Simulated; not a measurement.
# H₃O (doublet): correlated methods under varied settings at distance O1–H3 along a hydrogen transfer = 1.028 Å

Aim: run H₃O (doublet) at one geometry under a spread of methods and options, and see what each costs and gives.

Computed with an electronic-structure code, Gaussian basis. Level: the settings change from run to run.

13 further runs of the same task are left out: 2 that didn't finish, 11 set aside as unsound or not needed.

## Step 1: The geometry

The geometry derives from fragments relaxed apart (PBE0/def2-TZVP) and kept rigid, so it is no stationary point. A hydrogen atom is moved between rigid fragments.

4 atoms, charge 0, spin multiplicity 2.

Atoms are counted from 1 here; the program's logs count them from 0.

Bond lengths: O1–H2 0.960 Å, O1–H3 1.028 Å. Angles: H2–O1–H3 105.1°.

## Step 2: NEVPT4(SD)(3,4)/STO-3G

in.yaml reads:

```yaml
crystal:
  periodic: [false, false, false]
  atoms:
    - {symbol: O, position_ang: [-0.156977, -0.049094, 0.000000]}
    - {symbol: H, position_ang: [-0.406287, 0.877481, 0.000000]}
    - {symbol: H, position_ang: [0.871023, -0.049094, 0.000000]}
    - {symbol: H, position_ang: [2.027023, -0.049094, 0.000000]}
basis:
  gaussian: {orbitals: STO-3G}
magnetization: {spin_polarized: false, initial_magnetization: 1}
correlation: {method: fic_nevpt4_sd, electrons: outside_noble_gas, active_space: {window: {electrons: 3, orbitals: 4}}}
scf: {lower_state_search: light}
```

On the command line:

```sh
$ dft run in.yaml --threads 1 --pin off --events-out ev --progress --plain --max-ram 2393MiB
```

What it wrote:

```text
Functional definition: HF
  name "HF"
  cite "Fock, Z. Phys. 61, 126 (1930) doi:10.1007/BF01340294"
  parent pbe
  exchange = exact_x
  correlation = 0
104 factors; integrals over basis functions are off by at most 7.5e-6 eV
mean field evaluation 1: about -2050.6613 eV, gradient 1.7e1 eV
mean field evaluation 2: about -2050.7000 eV, gradient 1.7e1 eV
mean field evaluation 4: about -2051.9804 eV, gradient 1.9e0 eV
mean field evaluation 8: about -2052.0160 eV, gradient 3.8e-5 eV
mean field -2052.01598643 eV, -75.4101965949 hartree, gradient 1.2e-6 eV, S^2 0.750000; 0 other end points of the search recorded, 0 dependent functions left out
reference -2052.01598643 eV, -75.4101965949 hartree; 6, 5 occupied and 2, 3 virtual orbitals, 104 factors
state -2052.79034850 eV, -75.4386538761 hartree
state -2052.79034850 eV, -75.4386538761 hartree; corrected -2053.58939648 eV, -75.4680183477 hartree
state -2052.61215819 eV, -75.4321055029 hartree
state -2052.61215819 eV, -75.4321055029 hartree; corrected -2053.55152770 eV, -75.4666266957 hartree
state -2052.79034850 eV, -75.4386538761 hartree; corrected -2053.58939648 eV, -75.4680183477 hartree
Total energy: -2053.58939648 eV, -75.4680183477 hartree
```

It took 0.15 s on 1 thread of Intel Xeon Platinum 8488C, shared host.

From the report: 24 determinants; active occupations 1.97, 1.00, 0.03, 0.00.

## Step 3: CCSDT(Q) on ROHF/6-31G

Changes to in.yaml since step 2:

```diff
@@ -8,5 +8,4 @@
 basis:
-  gaussian: {orbitals: STO-3G}
+  gaussian: {orbitals: 6-31G}
 magnetization: {spin_polarized: false, initial_magnetization: 1}
-correlation: {method: fic_nevpt4_sd, electrons: outside_noble_gas, active_space: {window: {electrons: 3, orbitals: 4}}}
-scf: {lower_state_search: light}
+correlation: {method: ccsdt_q, electrons: valence}
```

Same command.

What it wrote (excerpt; [...] marks lines left out):

```text
Functional definition: HF
  name "HF"
  cite "Fock, Z. Phys. 61, 126 (1930) doi:10.1007/BF01340294"
  parent pbe
[...]
269 factors; integrals over basis functions are off by at most 2.3e-8 eV
[...]
mean field -2080.46427603 eV, -76.4556519548 hartree, gradient 2.6e-6 eV, S^2 0.750000; 1 other end points of the search recorded, 0 dependent functions left out
determinant -2080.46427603 eV, -76.4556519548 hartree, with singles and doubles -2084.35144982 eV, -76.5985029569 hartree
determinant -2077.58644449 eV, -76.3498935964 hartree, with singles and doubles -2080.91708715 eV, -76.4722924563 hartree
1 core orbitals not correlated: weight in the atoms' cores, before any rotation towards them, 1.000 or more for the frozen orbitals, at most 0.000 for the correlated occupied ones
reference -2080.46427603 eV, -76.4556519548 hartree; 5, 4 occupied and 9, 10 virtual orbitals, 269 factors
second order -3.63761124 eV of doubles, -0.03450274 eV of singles
cycle   1  -3.72423672 eV  change   -5.1e-2 eV  update   4.7e-2
[...]
cycle  15  -3.92657168 eV  change    2.1e-7 eV  update   5.2e-7
perturbative correction -0.01370732 eV, -0.0005037347 hartree
Total energy: -2084.40455503 eV, -76.6004545371 hartree
```

Wall time 1.8 s (1 thread of Intel Xeon Platinum 8488C, shared host).

From the report: correlation -3.9403 eV; T1 0.021; largest double amplitude 0.05.

## Step 4: BCCD(T)/6-31G

Changes to in.yaml since step 3:

```diff
@@ -9,3 +9,5 @@
   gaussian: {orbitals: 6-31G}
-magnetization: {spin_polarized: false, initial_magnetization: 1}
-correlation: {method: ccsdt_q, electrons: valence}
+magnetization: {spin_polarized: true, initial_magnetization: 1}
+hamiltonian: {xc: {name: PBE0}}
+correlation: {method: bccd_t, electrons: outside_noble_gas}
+output: {forces: true}
```

Same command.

What it wrote (excerpt; [...] marks lines left out):

```text
Functional definition: PBE0
  name "PBE0"
  cite "Adamo & Barone, J. Chem. Phys. 110, 6158 (1999) doi:10.1063/1.478522"
  cite "Perdew, Burke & Ernzerhof, Phys. Rev. Lett. 77, 3865 (1996) doi:10.1103/PhysRevLett.77.3865"
  parent pbe
[...]
171 factors; integrals over basis functions are off by at most 5.0e-4 eV
[...]
mean field -2089.62011658 eV, -76.7921228888 hartree, gradient 4.2e-6 eV, S^2 0.754985; 1 other end points of the search recorded, 0 dependent functions left out
1 core orbitals not correlated: weight in the atoms' cores, before any rotation towards them, 1.000 or more for the frozen orbitals, at most 0.000 for the correlated occupied ones
reference -2080.39570094 eV, -76.4531318668 hartree; 5, 4 occupied and 9, 10 virtual orbitals, 171 factors
second order -3.71982898 eV of doubles, -0.09269025 eV of singles
cycle   1  -3.80437840 eV  change    8.4e-3 eV  update   4.1e-2
[...]
cycle  12  -3.94282062 eV  change    9.7e-7 eV  update   1.1e-6
perturbative correction -0.04039851 eV, -0.0014846180 hartree
[...]
Total energy: -2084.37892007 eV, -76.5995124699 hartree
Atom 0 at    -0.156977    -0.049094     0.000000 Å, force     0.877829    -0.796056    -0.000000 eV/Å
Atom 1 at    -0.406287     0.877481     0.000000 Å, force    -0.570153     1.087630    -0.000000 eV/Å
Atom 2 at     0.871023    -0.049094     0.000000 Å, force    -1.450713    -0.328429     0.000000 eV/Å
Atom 3 at     2.027023    -0.049094     0.000000 Å, force     1.143037     0.036855    -0.000000 eV/Å
Dipole moment:     0.282297     0.408475    -0.000000 e Å
```

Wall time 0.72 s (1 thread of Intel Xeon Platinum 8488C, shared host).

From the report: ⟨S²⟩ of the determinant 0.755 (pure doublet: 0.75); correlation -3.9832 eV; largest double amplitude 0.05.

## Step 5: CCSD on UHF/def2-SVP

Changes to in.yaml since step 4:

```diff
@@ -8,6 +8,5 @@
 basis:
-  gaussian: {orbitals: 6-31G}
+  gaussian: {orbitals: def2-SVP}
 magnetization: {spin_polarized: true, initial_magnetization: 1}
-hamiltonian: {xc: {name: PBE0}}
-correlation: {method: bccd_t, electrons: outside_noble_gas}
+correlation: {method: ccsd, electrons: outside_noble_gas}
 output: {forces: true}
```

Same command.

What it wrote (excerpt; [...] marks lines left out):

```text
Functional definition: HF
  name "HF"
  cite "Fock, Z. Phys. 61, 126 (1930) doi:10.1007/BF01340294"
  parent pbe
[...]
286 factors; integrals over basis functions are off by at most 1.5e-3 eV
[...]
mean field -2079.90820147 eV, -76.4352165916 hartree, gradient 4.3e-6 eV, S^2 0.760508; 3 other end points of the search recorded, 0 dependent functions left out
determinant -2079.90820147 eV, -76.4352165916 hartree, with singles and doubles -2085.86252526 eV, -76.6540339551 hartree
determinant -2076.99837932 eV, -76.3282825999 hartree, with singles and doubles -2082.50166717 eV, -76.5305246982 hartree
1 core orbitals not correlated: weight in the atoms' cores, before any rotation towards them, 1.000 or more for the frozen orbitals, at most 0.000 for the correlated occupied ones
reference -2079.90820147 eV, -76.4352165916 hartree; 5, 4 occupied and 23, 24 virtual orbitals, 286 factors
second order -5.65058765 eV of doubles, -0.00000000 eV of singles
cycle   1  -5.95451464 eV  change   -1.9e-4 eV  update   6.5e-4
[...]
cycle   7  -5.95472508 eV  change    4.2e-6 eV  update   1.6e-6
[...]
Total energy: -2085.86292655 eV, -76.6540487020 hartree
Atom 0 at    -0.156977    -0.049094     0.000000 Å, force     1.078473    -0.529038     0.000000 eV/Å
Atom 1 at    -0.406287     0.877481     0.000000 Å, force     0.205437     0.320637    -0.000000 eV/Å
Atom 2 at     0.871023    -0.049094     0.000000 Å, force    -2.293605     0.159912     0.000000 eV/Å
Atom 3 at     2.027023    -0.049094     0.000000 Å, force     1.009694     0.048489     0.000000 eV/Å
Dipole moment:     0.238422     0.329902    -0.000000 e Å
```

Wall time 0.78 s (1 thread of Intel Xeon Platinum 8488C, shared host).

From the report: ⟨S²⟩ of the determinant 0.761 (pure doublet: 0.75); correlation -5.9547 eV; T1 0.012; largest double amplitude 0.05.

## Step 6: HF/def2-TZVP

Changes to in.yaml since step 5:

```diff
@@ -8,5 +8,5 @@
 basis:
-  gaussian: {orbitals: def2-SVP}
-magnetization: {spin_polarized: true, initial_magnetization: 1}
-correlation: {method: ccsd, electrons: outside_noble_gas}
-output: {forces: true}
+  gaussian: {orbitals: def2-TZVP}
+magnetization: {spin_polarized: false, initial_magnetization: 1}
+hamiltonian: {xc: hf}
+output: {orbitals: {seedname: orbitals}}
```

The command is unchanged.

What it wrote:

```text
Functional definition: HF
  name "HF"
  cite "Fock, Z. Phys. 61, 126 (1930) doi:10.1007/BF01340294"
  parent pbe
  exchange = exact_x
  correlation = 0
314 factors; their error is unknown
mean field evaluation 1: about -2080.0368 eV, gradient 3.2e1 eV
mean field evaluation 2: about -2081.0929 eV, gradient 2.5e1 eV
mean field evaluation 4: about -2082.4857 eV, gradient 1.1e0 eV
mean field evaluation 8: about -2082.5220 eV, gradient 3.0e-1 eV
mean field -2082.52209234 eV, -76.5312753093 hartree, gradient 1.9e-5 eV, S^2 0.750000; 0 other end points of the search recorded, 0 dependent functions left out
reference -2082.52209234 eV, -76.5312753093 hartree; 6, 5 occupied and 43, 44 virtual orbitals, 314 factors
Total energy: -2082.52209234 eV, -76.5312753093 hartree
```

Wall time 0.09 s (1 thread of Intel Xeon Platinum 8488C, shared host).

## Step 7: CASSCF(9,6)/def2-SVP

Changes to in.yaml since step 6:

```diff
@@ -8,5 +8,5 @@
 basis:
-  gaussian: {orbitals: def2-TZVP}
+  gaussian: {orbitals: def2-SVP}
 magnetization: {spin_polarized: false, initial_magnetization: 1}
-hamiltonian: {xc: hf}
-output: {orbitals: {seedname: orbitals}}
+correlation: {active_space: {window: {electrons: 9, orbitals: 6}}}
+output: {forces: true}
```

Same command.

What it wrote (excerpt; [...] marks lines left out):

```text
Functional definition: HF
  name "HF"
  cite "Fock, Z. Phys. 61, 126 (1930) doi:10.1007/BF01340294"
  parent pbe
[...]
286 factors; integrals over basis functions are off by at most 1.5e-3 eV
[...]
mean field -2079.83319785 eV, -76.4324602594 hartree, gradient 8.5e-7 eV, S^2 0.750000; 0 other end points of the search recorded, 0 dependent functions left out
reference -2079.83319785 eV, -76.4324602594 hartree; 6, 5 occupied and 23, 24 virtual orbitals, 286 factors
state -2080.52730625 eV, -76.4579682726 hartree
[...]
Total energy: -2080.52730625 eV, -76.4579682726 hartree
Atom 0 at    -0.156977    -0.049094     0.000000 Å, force     0.819916     0.496382    -0.000000 eV/Å
Atom 1 at    -0.406287     0.877481     0.000000 Å, force     0.377688    -0.645762     0.000000 eV/Å
Atom 2 at     0.871023    -0.049094     0.000000 Å, force    -2.681685     0.118760    -0.000000 eV/Å
Atom 3 at     2.027023    -0.049094     0.000000 Å, force     1.484081     0.030621    -0.000000 eV/Å
Dipole moment:     0.236078     0.348517    -0.000000 e Å
```

Wall time 0.36 s (1 thread of Intel Xeon Platinum 8488C, shared host).

From the report: 90 determinants; active occupations 2.00, 2.00, 2.00, 1.97, 1.00, 0.02.

## Step 8: CCSDT on UHF/def2-mTZVP

in.yaml reads:

```yaml
crystal:
  periodic: [false, false, false]
  atoms:
    - {symbol: O, position_ang: [-0.156977, -0.049094, 0.000000]}
    - {symbol: H, position_ang: [-0.406287, 0.877481, 0.000000]}
    - {symbol: H, position_ang: [0.871023, -0.049094, 0.000000]}
    - {symbol: H, position_ang: [2.027023, -0.049094, 0.000000]}
basis:
  gaussian: {orbitals: def2-mTZVP, point_charges: [{charge: -0.50, position_ang: [4.588, 0.922, -0.482]}]}
magnetization: {spin_polarized: true, initial_magnetization: 1}
correlation: {method: ccsdt, electrons: all, diis_vectors: 1}
```

Same command.

What it wrote (excerpt; [...] marks lines left out):

```text
Functional definition: HF
  name "HF"
  cite "Fock, Z. Phys. 61, 126 (1930) doi:10.1007/BF01340294"
  parent pbe
[...]
509 factors; integrals over basis functions are off by at most 2.4e-7 eV
[...]
mean field -2082.51580890 eV, -76.5310443972 hartree, gradient 3.6e-6 eV, S^2 0.759536; 0 other end points of the search recorded, 0 dependent functions left out
reference -2082.51580890 eV, -76.5310443972 hartree; 6, 5 occupied and 27, 28 virtual orbitals, 509 factors
second order -6.33197360 eV of doubles, -0.00000000 eV of singles
cycle   1  -6.34874850 eV  change   -1.7e-2 eV  update   5.9e-2
[...]
cycle  28  -6.69660526 eV  change   -3.5e-7 eV  update   8.5e-7
Total energy: -2089.21241416 eV, -76.7771401013 hartree
```

Wall time 12 s (1 thread of Intel Xeon Platinum 8488C, shared host).

From the report: ⟨S²⟩ of the determinant 0.760 (pure doublet: 0.75); correlation -6.6966 eV; T1 0.011; largest double amplitude 0.05.

## Step 9: All runs side by side

Where basis and cores are those of an earlier FCI/6-31G run (-2084.4040 eV), and the state is the same kind, the miss against it is given.

```csv
level,correlated,functions,energy (eV),from FCI (meV),time
"NEVPT4(SD)(3,4)/STO-3G",outside noble gas,8,-2053.5894,,0.15 s
CCSDT(Q) on ROHF/6-31G,valence,15,-2084.4046,-0.5,1.8 s
BCCD(T)/6-31G (on PBE0 orbitals),outside noble gas,15,-2084.3789,25.1,0.72 s
CCSD on UHF/def2-SVP,outside noble gas,29,-2085.8629,,0.78 s
HF/def2-TZVP,,49,-2082.5221,,0.09 s
"CASSCF(9,6)/def2-SVP",,29,-2080.5273,,0.36 s
CCSDT on UHF/def2-mTZVP (beside a point charge),all,33,-2089.2124,,12 s
```

## Step 10: Outcome

| quantity | value |
| --- | --- |
| runs | 7 |
| quickest | HF/def2-TZVP, 0.09 s |
| slowest | CCSDT on UHF/def2-mTZVP (beside a point charge), 12 s |

Total energies in different bases, with other cores or another treatment of relativity can't be set against each other. CCSDT on UHF/def2-mTZVP (beside a point charge) took 134 times as long as HF/def2-TZVP; the jobs differ in more than the method. Among the correlated runs with a miss given, it spans -1 to +25 meV. Cores frozen from Kohn-Sham orbitals shift the total energy.
